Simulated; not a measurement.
# SiH4 (singlet): the correlation ladder at scale of all distances = 2.431, 6-31G

Aim: climb from Hartree-Fock through coupled cluster and multireference methods for SiH4 (singlet) at one geometry and basis, and see what each rung misses.

Computed with an electronic-structure code, Gaussian basis. Level: 6-31G, core rule «outside noble gas», up to 5 orbitals frozen.

The runs, in order: UHF; CCSD(T) on RHF; CCSD(T) on UHF; BCCD(T) on RHF; CISD; CCSDT(Q) on RHF; CCSDT(Q) on UHF; CISDTQ; CASSCF and NEVPT2, 2 electrons in 2 orbitals; CASSCF and MRCISD+Q, 8 electrons in 8 orbitals; CASSCF and NEVPT2, 8 electrons in 8 orbitals; Full CI.

13 further runs of the same task are left out: 2 for a known fault of the program, 8 that didn't finish, 3 set aside as unsound or not needed.

## Step 1: What is computed

The geometry derives from a PBE0/def2-TZVP stationary point (not a proven minimum). All distances are scaled together.

5 atoms, charge 0, spin multiplicity 1.

Atoms are counted from 1 here; the program's logs count them from 0.

No contacts short enough for the rule that draws bonds.

In the tables R marks a restricted determinant and U an unrestricted one; 'valence' is the active space of 8 electrons in 8 orbitals; 'pair' is the active space of 2 electrons in 2 orbitals; energies count from the table's Hartree-Fock row.

## Step 2: UHF

in.yaml

```yaml
crystal:
  periodic: [false, false, false]
  atoms:
    - {symbol: Si, position_ang: [0.000000, 0.000000, 0.000000]}
    - {symbol: H, position_ang: [2.080571, 2.087609, 2.082955]}
    - {symbol: H, position_ang: [-2.089568, -2.077105, 2.084450]}
    - {symbol: H, position_ang: [-2.077849, 2.079805, -2.093454]}
    - {symbol: H, position_ang: [2.086846, -2.090309, -2.073952]}
basis:
  gaussian: {orbitals: 6-31G}
magnetization: {spin_polarized: true, initial_magnetization: 0}
hamiltonian: {xc: hf}
output: {orbitals: {seedname: orbitals}}
```

The run is started by

```
dft run in.yaml --threads 1 --pin off --events-out ev --progress --plain --max-ram 2393MiB
```

Output:

```text
Functional definition: HF
  name "HF"
  cite "Fock, Z. Phys. 61, 126 (1930) doi:10.1007/BF01340294"
  parent pbe
  exchange = exact_x
  correlation = 0
272 factors; integrals over basis functions are off by at most 2.0e-4 eV
mean field evaluation 1: about -7898.5047 eV, gradient 1.1e1 eV
mean field evaluation 2: about -7898.5037 eV, gradient 1.1e1 eV
mean field evaluation 4: about -7901.9302 eV, gradient 3.7e0 eV
mean field evaluation 8: about -7902.1076 eV, gradient 4.9e-2 eV
mean field evaluation 16: about -7902.1077 eV, gradient 1.7e-5 eV
mean field evaluation 32: about -7913.1829 eV, gradient 1.8e-4 eV
mean field evaluation 64: about -7913.7068 eV, gradient 2.3e-3 eV
mean field evaluation 96: about -7913.6354 eV, gradient 4.4e-2 eV
mean field evaluation 128: about -7913.6405 eV, gradient 6.6e-2 eV
mean field evaluation 160: about -7912.9853 eV, gradient 7.5e-1 eV
mean field evaluation 192: about -7907.8509 eV, gradient 2.2e0 eV
mean field evaluation 224: about -7908.1188 eV, gradient 2.2e0 eV
mean field evaluation 256: about -7913.1236 eV, gradient 7.9e-1 eV
mean field evaluation 288: about -7901.9347 eV, gradient 3.6e0 eV
mean field evaluation 320: about -7913.1828 eV, gradient 1.2e-2 eV
mean field -7913.70683487 eV, -290.8233620785 hartree, gradient 1.1e-6 eV, S^2 2.946113; 15 other end points of the search recorded, 0 dependent functions left out
reference -7913.70683487 eV, -290.8233620785 hartree; 9, 9 occupied and 12, 12 virtual orbitals, 272 factors
Total energy: -7913.70683487 eV, -290.8233620785 hartree
```

Run time: 0.36 s. Hardware: 1 thread of Intel Xeon 6975P-C, shared host.

From the report: ⟨S²⟩ of the determinant 2.946 (pure singlet: 0.00). The determinant is far from a pure spin state, so its energy mixes those of several spin states (harmless only where they are near-degenerate, as at dissociation).

The unrestricted solution breaks the spin symmetry, so the restricted determinant is unstable here.

## Step 3: CCSD(T) on RHF

Edit in.yaml of step 2 so:

```diff
@@ -10,4 +10,3 @@
   gaussian: {orbitals: 6-31G}
-magnetization: {spin_polarized: true, initial_magnetization: 0}
-hamiltonian: {xc: hf}
-output: {orbitals: {seedname: orbitals}}
+magnetization: {spin_polarized: false}
+correlation: {method: ccsd_t, electrons: outside_noble_gas}
```

The command is unchanged.

Output, cut to the lines that bear on the results:

```text
Functional definition: HF
  name "HF"
  cite "Fock, Z. Phys. 61, 126 (1930) doi:10.1007/BF01340294"
  parent pbe
[...]
272 factors; integrals over basis functions are off by at most 2.0e-4 eV
[...]
mean field -7902.10765022 eV, -290.3970999047 hartree, gradient 4.0e-6 eV, S^2 0.000000; 7 other end points of the search recorded, 0 dependent functions left out; unrestricted orbitals would lower it
[...]
determinant -7902.10765022 eV, -290.3970999047 hartree, with singles and doubles -7911.27125269 eV, -290.7338560840 hartree
determinant -7901.24730432 eV, -290.3654827760 hartree, with singles and doubles -7911.51055032 eV, -290.7426501096 hartree
determinant -7900.82248264 eV, -290.3498708670 hartree, with singles and doubles -7911.12526500 eV, -290.7284911354 hartree
determinant -7898.18073174 eV, -290.2527883124 hartree, with singles and doubles -7910.12819193 eV, -290.6918493759 hartree
[...]
determinant -7901.24730432 eV, -290.3654827760 hartree, with singles and doubles -7921.05102954 eV, -291.0932562543 hartree
determinant -7900.82248264 eV, -290.3498708670 hartree, with singles and doubles -7914.60860627 eV, -290.8565015662 hartree
[...]
unrestricted determinant -7913.70683487 eV, -290.8233620785 hartree, S^2 2.9461
5 core orbitals not correlated: weight in the atoms' cores, before any rotation towards them, 1.000 or more for the frozen orbitals, at most 0.000 for the correlated occupied ones
reference -7900.82248263 eV, -290.3498708668 hartree; 4, 4 occupied and 12, 12 virtual orbitals, 272 factors
second order -12.26897706 eV of doubles, -0.00000000 eV of singles
cycle   1  -5.16210254 eV  change    -2.2e0 eV  update   2.3e-1
[...]
cycle  33  -13.78611250 eV  change    3.7e-6 eV  update   2.7e-7
perturbative correction -0.96244654 eV, -0.0353692580 hartree
WARN: the results are in doubt because among natural orbitals full CI differs from the method by +0.882 eV
Total energy: -7915.57104167 eV, -290.8918704147 hartree
In doubt: among natural orbitals full CI differs from the method by +0.882 eV
```

Wall time 0.93 s (1 thread of Intel Xeon 6975P-C, shared host).

From the report: correlation -14.7486 eV; T1 0.120; largest double amplitude 0.85. The program marks this result as in doubt; its last lines say why.

## Step 4: CCSD(T) on UHF

Edit in.yaml of step 3 so:

```diff
@@ -10,3 +10,3 @@
   gaussian: {orbitals: 6-31G}
-magnetization: {spin_polarized: false}
+magnetization: {spin_polarized: true, initial_magnetization: 0}
 correlation: {method: ccsd_t, electrons: outside_noble_gas}
```

Same command.

Output, cut to the lines that bear on the results:

```text
Functional definition: HF
  name "HF"
  cite "Fock, Z. Phys. 61, 126 (1930) doi:10.1007/BF01340294"
  parent pbe
[...]
272 factors; integrals over basis functions are off by at most 2.0e-4 eV
[...]
mean field -7913.70683489 eV, -290.8233620790 hartree, gradient 6.7e-6 eV, S^2 2.946113; 31 other end points of the search recorded, 0 dependent functions left out
determinant -7913.70683489 eV, -290.8233620790 hartree, with singles and doubles -7914.37161348 eV, -290.8477922417 hartree
determinant -7913.63429759 eV, -290.8206963824 hartree, with singles and doubles -7914.28756513 eV, -290.8447035218 hartree
determinant -7913.18285097 eV, -290.8041060251 hartree, with singles and doubles -7914.15144408 eV, -290.8397011655 hartree
determinant -7913.13091730 eV, -290.8021974980 hartree, with singles and doubles -7914.10993474 eV, -290.8381757252 hartree
[...]
determinant -7913.63429759 eV, -290.8206963824 hartree, with no singles and doubles
determinant -7913.18285097 eV, -290.8041060251 hartree, with no singles and doubles
determinant -7910.72522234 eV, -290.7137898389 hartree, with singles and doubles -7913.97305799 eV, -290.8331455976 hartree
determinant -7902.10765022 eV, -290.3970999047 hartree, with singles and doubles -7911.27124987 eV, -290.7338559804 hartree
5 core orbitals not correlated: weight in the atoms' cores, before any rotation towards them, 1.000 or more for the frozen orbitals, at most 0.000 for the correlated occupied ones
reference -7913.70683489 eV, -290.8233620790 hartree; 4, 4 occupied and 12, 12 virtual orbitals, 272 factors
second order -0.41353569 eV of doubles, -0.00000000 eV of singles
cycle   1  -0.70286828 eV  change    7.5e-7 eV  update   7.5e-6
[...]
cycle  10  -0.70281021 eV  change    1.7e-6 eV  update   1.9e-6
perturbative correction -0.01316238 eV, -0.0004837086 hartree
Total energy: -7914.42280748 eV, -290.8496735865 hartree
```

Wall time 4.7 s (1 thread of Intel Xeon 6975P-C, shared host).

From the report: ⟨S²⟩ of the determinant 2.946 (pure singlet: 0.00); correlation -0.7160 eV; T1 0.023; largest double amplitude 0.15. The determinant is far from a pure spin state, so its energy mixes those of several spin states (harmless only where they are near-degenerate, as at dissociation).

## Step 5: BCCD(T) on RHF

Edit in.yaml of step 4 so:

```diff
@@ -10,3 +10,3 @@
   gaussian: {orbitals: 6-31G}
-magnetization: {spin_polarized: true, initial_magnetization: 0}
-correlation: {method: ccsd_t, electrons: outside_noble_gas}
+magnetization: {spin_polarized: false}
+correlation: {method: bccd_t, electrons: outside_noble_gas}
```

Launched as before.

Output, cut to the lines that bear on the results:

```text
Functional definition: HF
  name "HF"
  cite "Fock, Z. Phys. 61, 126 (1930) doi:10.1007/BF01340294"
  parent pbe
[...]
272 factors; integrals over basis functions are off by at most 2.0e-4 eV
[...]
mean field -7902.10765022 eV, -290.3970999047 hartree, gradient 4.0e-6 eV, S^2 0.000000; 7 other end points of the search recorded, 0 dependent functions left out; unrestricted orbitals would lower it
[...]
determinant -7902.10765022 eV, -290.3970999047 hartree, with singles and doubles -7911.27125269 eV, -290.7338560840 hartree
determinant -7901.24730432 eV, -290.3654827760 hartree, with singles and doubles -7911.51055032 eV, -290.7426501096 hartree
determinant -7900.82248264 eV, -290.3498708670 hartree, with singles and doubles -7911.12526500 eV, -290.7284911354 hartree
determinant -7898.18073174 eV, -290.2527883124 hartree, with singles and doubles -7910.12819193 eV, -290.6918493759 hartree
[...]
determinant -7901.24730432 eV, -290.3654827760 hartree, with singles and doubles -7921.05102954 eV, -291.0932562543 hartree
determinant -7900.82248264 eV, -290.3498708670 hartree, with singles and doubles -7914.60860627 eV, -290.8565015662 hartree
[...]
unrestricted determinant -7913.70683487 eV, -290.8233620785 hartree, S^2 2.9461
5 core orbitals not correlated: weight in the atoms' cores, before any rotation towards them, 1.000 or more for the frozen orbitals, at most 0.000 for the correlated occupied ones
reference -7900.82248263 eV, -290.3498708668 hartree; 4, 4 occupied and 12, 12 virtual orbitals, 272 factors
second order -12.26897706 eV of doubles, -0.00000000 eV of singles
cycle   1  -5.22798436 eV  change    -2.3e0 eV  update   2.3e-1
[...]
cycle  35  -13.90656096 eV  change    2.8e-6 eV  update   2.2e-7
perturbative correction -0.35121264 eV, -0.0129068264 hartree
WARN: the results are in doubt because among natural orbitals full CI differs from the method by +0.457 eV
Total energy: -7915.08025622 eV, -290.8738343821 hartree
In doubt: among natural orbitals full CI differs from the method by +0.457 eV
```

It took 0.96 s on 1 thread of Intel Xeon 6975P-C, shared host.

From the report: correlation -14.2578 eV; largest double amplitude 0.59. Mind the lines of doubt at the end of the log.

## Step 6: CISD

Edit in.yaml of step 5 so:

```diff
@@ -10,3 +10,2 @@
   gaussian: {orbitals: 6-31G}
-magnetization: {spin_polarized: false}
-correlation: {method: bccd_t, electrons: outside_noble_gas}
+correlation: {active_space: {ras: {orbitals: [4, 0, 12], electrons: 8, max_holes: 2, max_particles: 2}, fixed_orbitals: true}}
```

The command is unchanged.

Output:

```text
Functional definition: HF
  name "HF"
  cite "Fock, Z. Phys. 61, 126 (1930) doi:10.1007/BF01340294"
  parent pbe
  exchange = exact_x
  correlation = 0
272 factors; integrals over basis functions are off by at most 2.0e-4 eV
mean field evaluation 1: about -7898.5047 eV, gradient 1.5e1 eV
mean field evaluation 2: about -7898.5037 eV, gradient 1.5e1 eV
mean field evaluation 4: about -7901.9302 eV, gradient 5.2e0 eV
mean field evaluation 8: about -7902.1077 eV, gradient 2.3e-4 eV
mean field evaluation 16: about -7898.1879 eV, gradient 2.6e-2 eV
mean field evaluation 32: about -7896.8932 eV, gradient 1.1e1 eV
mean field evaluation 64: about -7898.2205 eV, gradient 1.3e0 eV
mean field evaluation 96: about -7898.3246 eV, gradient 9.7e-2 eV
mean field -7902.10765022 eV, -290.3970999047 hartree, gradient 4.0e-6 eV, S^2 0.000000; 5 other end points of the search recorded, 0 dependent functions left out
reference -7902.10765022 eV, -290.3970999047 hartree; 9, 9 occupied and 12, 12 virtual orbitals, 272 factors
state -7909.23394881 eV, -290.6589865473 hartree
Total energy: -7909.23394881 eV, -290.6589865473 hartree
```

Wall time 0.24 s (1 thread of Intel Xeon 6975P-C, shared host).

From the report: 889 determinants.

## Step 7: CCSDT(Q) on RHF

Edit in.yaml of step 6 so:

```diff
@@ -10,2 +10,3 @@
   gaussian: {orbitals: 6-31G}
-correlation: {active_space: {ras: {orbitals: [4, 0, 12], electrons: 8, max_holes: 2, max_particles: 2}, fixed_orbitals: true}}
+magnetization: {spin_polarized: false}
+correlation: {method: ccsdt_q, electrons: outside_noble_gas}
```

Launched as before.

Output, cut to the lines that bear on the results:

```text
Functional definition: HF
  name "HF"
  cite "Fock, Z. Phys. 61, 126 (1930) doi:10.1007/BF01340294"
  parent pbe
[...]
415 factors; integrals over basis functions are off by at most 7.4e-8 eV
[...]
mean field -7902.10781408 eV, -290.3971059264 hartree, gradient 4.2e-6 eV, S^2 0.000000; 8 other end points of the search recorded, 0 dependent functions left out; unrestricted orbitals would lower it
[...]
determinant -7902.10781408 eV, -290.3971059264 hartree, with singles and doubles -7911.27141883 eV, -290.7338621895 hartree
determinant -7901.24739145 eV, -290.3654859781 hartree, with singles and doubles -7911.51076013 eV, -290.7426578203 hartree
determinant -7900.82261823 eV, -290.3498758502 hartree, with singles and doubles -7911.12542905 eV, -290.7284971643 hartree
determinant -7898.18090172 eV, -290.2527945588 hartree, with singles and doubles -7910.12834316 eV, -290.6918549336 hartree
[...]
determinant -7901.24739145 eV, -290.3654859781 hartree, with singles and doubles -7921.05128162 eV, -291.0932655180 hartree
determinant -7900.82261823 eV, -290.3498758502 hartree, with singles and doubles -7914.60853927 eV, -290.8564991038 hartree
[...]
unrestricted determinant -7913.70692728 eV, -290.8233654745 hartree, S^2 2.9461
5 core orbitals not correlated: weight in the atoms' cores, before any rotation towards them, 1.000 or more for the frozen orbitals, at most 0.000 for the correlated occupied ones
reference -7900.82261822 eV, -290.3498758498 hartree; 4, 4 occupied and 12, 12 virtual orbitals, 415 factors
second order -12.26898994 eV of doubles, -0.00000000 eV of singles
cycle   1  -5.16214298 eV  change    -2.2e0 eV  update   2.3e-1
[...]
cycle  61  -14.05442108 eV  change   -3.5e-7 eV  update   6.4e-8
perturbative correction 0.90258672 eV, 0.0331694501 hartree
WARN: the results are in doubt because among natural orbitals full CI differs from the method by -0.401 eV
Total energy: -7913.97445259 eV, -290.8331968481 hartree
In doubt: among natural orbitals full CI differs from the method by -0.401 eV
```

Run time: 1.8 s. Hardware: 1 thread of Intel Xeon 6975P-C, shared host.

From the report: correlation -13.1518 eV; T1 0.123; largest double amplitude 0.77. The program marks this result as in doubt; its last lines say why.

## Step 8: CCSDT(Q) on UHF

Edit in.yaml of step 7 so:

```diff
@@ -10,3 +10,3 @@
   gaussian: {orbitals: 6-31G}
-magnetization: {spin_polarized: false}
+magnetization: {spin_polarized: true, initial_magnetization: 0}
 correlation: {method: ccsdt_q, electrons: outside_noble_gas}
```

Same command.

Output, cut to the lines that bear on the results:

```text
Functional definition: HF
  name "HF"
  cite "Fock, Z. Phys. 61, 126 (1930) doi:10.1007/BF01340294"
  parent pbe
[...]
415 factors; integrals over basis functions are off by at most 7.4e-8 eV
[...]
mean field -7913.70692727 eV, -290.8233654740 hartree, gradient 1.1e-6 eV, S^2 2.946112; 32 other end points of the search recorded, 0 dependent functions left out
determinant -7913.70692727 eV, -290.8233654740 hartree, with singles and doubles -7914.37158053 eV, -290.8477910309 hartree
determinant -7913.63436998 eV, -290.8206990426 hartree, with singles and doubles -7914.28729339 eV, -290.8446935356 hartree
determinant -7913.18302148 eV, -290.8041122914 hartree, with singles and doubles -7914.15182867 eV, -290.8397152990 hartree
determinant -7913.13107133 eV, -290.8022031585 hartree, with singles and doubles -7914.10984619 eV, -290.8381724713 hartree
[...]
determinant -7913.63436998 eV, -290.8206990426 hartree, with no singles and doubles
determinant -7913.18302148 eV, -290.8041122914 hartree, with no singles and doubles
determinant -7910.72533864 eV, -290.7137941129 hartree, with singles and doubles -7913.97311214 eV, -290.8331475876 hartree
determinant -7902.10781408 eV, -290.3971059264 hartree, with singles and doubles -7911.27141417 eV, -290.7338620183 hartree
5 core orbitals not correlated: weight in the atoms' cores, before any rotation towards them, 1.000 or more for the frozen orbitals, at most 0.000 for the correlated occupied ones
reference -7913.70692727 eV, -290.8233654740 hartree; 4, 4 occupied and 12, 12 virtual orbitals, 415 factors
second order -0.41354706 eV of doubles, -0.00000000 eV of singles
cycle   1  -0.56410251 eV  change   -1.5e-1 eV  update   4.3e-2
[...]
cycle   7  -0.74232660 eV  change   -2.0e-7 eV  update   3.4e-7
perturbative correction -0.00176486 eV, -0.0000648574 hartree
Total energy: -7914.45101873 eV, -290.8507103308 hartree
```

It took 9.5 s on 1 thread of Intel Xeon 6975P-C, shared host.

From the report: ⟨S²⟩ of the determinant 2.946 (pure singlet: 0.00); correlation -0.7441 eV; T1 0.036; largest double amplitude 0.27. The determinant is far from a pure spin state, so its energy mixes those of several spin states (harmless only where they are near-degenerate, as at dissociation).

## Step 9: CISDTQ

Edit in.yaml of step 8 so:

```diff
@@ -10,3 +10,2 @@
   gaussian: {orbitals: 6-31G}
-magnetization: {spin_polarized: true, initial_magnetization: 0}
-correlation: {method: ccsdt_q, electrons: outside_noble_gas}
+correlation: {active_space: {ras: {orbitals: [4, 0, 12], electrons: 8, max_holes: 4, max_particles: 4}, fixed_orbitals: true}}
```

The command is unchanged.

Output:

```text
Functional definition: HF
  name "HF"
  cite "Fock, Z. Phys. 61, 126 (1930) doi:10.1007/BF01340294"
  parent pbe
  exchange = exact_x
  correlation = 0
272 factors; integrals over basis functions are off by at most 2.0e-4 eV
mean field evaluation 1: about -7898.5047 eV, gradient 1.5e1 eV
mean field evaluation 2: about -7898.5037 eV, gradient 1.5e1 eV
mean field evaluation 4: about -7901.9302 eV, gradient 5.2e0 eV
mean field evaluation 8: about -7902.1077 eV, gradient 2.3e-4 eV
mean field evaluation 16: about -7898.1879 eV, gradient 2.6e-2 eV
mean field evaluation 32: about -7896.8932 eV, gradient 1.1e1 eV
mean field evaluation 64: about -7898.2205 eV, gradient 1.3e0 eV
mean field evaluation 96: about -7898.3246 eV, gradient 9.7e-2 eV
mean field -7902.10765022 eV, -290.3970999047 hartree, gradient 4.0e-6 eV, S^2 0.000000; 5 other end points of the search recorded, 0 dependent functions left out
reference -7902.10765022 eV, -290.3970999047 hartree; 9, 9 occupied and 12, 12 virtual orbitals, 272 factors
state -7913.27244229 eV, -290.8073984455 hartree
Total energy: -7913.27244229 eV, -290.8073984455 hartree
```

It took 1.7 s on 1 thread of Intel Xeon 6975P-C, shared host.

From the report: 71,304 determinants.

## Step 10: CASSCF and NEVPT2, 2 electrons in 2 orbitals

Edit in.yaml of step 9 so:

```diff
@@ -10,2 +10,2 @@
   gaussian: {orbitals: 6-31G}
-correlation: {active_space: {ras: {orbitals: [4, 0, 12], electrons: 8, max_holes: 4, max_particles: 4}, fixed_orbitals: true}}
+correlation: {method: sc_nevpt2, electrons: outside_noble_gas, active_space: {window: {electrons: 2, orbitals: 2}}}
```

Launched as before.

Output, cut to the lines that bear on the results:

```text
Functional definition: HF
  name "HF"
  cite "Fock, Z. Phys. 61, 126 (1930) doi:10.1007/BF01340294"
  parent pbe
[...]
272 factors; integrals over basis functions are off by at most 2.0e-4 eV
[...]
mean field -7902.10765022 eV, -290.3970999047 hartree, gradient 4.0e-6 eV, S^2 0.000000; 5 other end points of the search recorded, 0 dependent functions left out; unrestricted orbitals would lower it
reference -7902.10765022 eV, -290.3970999047 hartree; 9, 9 occupied and 12, 12 virtual orbitals, 272 factors
state -7907.62616289 eV, -290.5999015048 hartree
state -7907.62616289 eV, -290.5999015048 hartree; corrected -7911.41346599 eV, -290.7390823266 hartree
Total energy: -7911.41346599 eV, -290.7390823266 hartree
```

It took 0.36 s on 1 thread of Intel Xeon 6975P-C, shared host.

From the report: 4 determinants; active occupations 1.01, 0.99.

(Continued in part 2 of 2.)
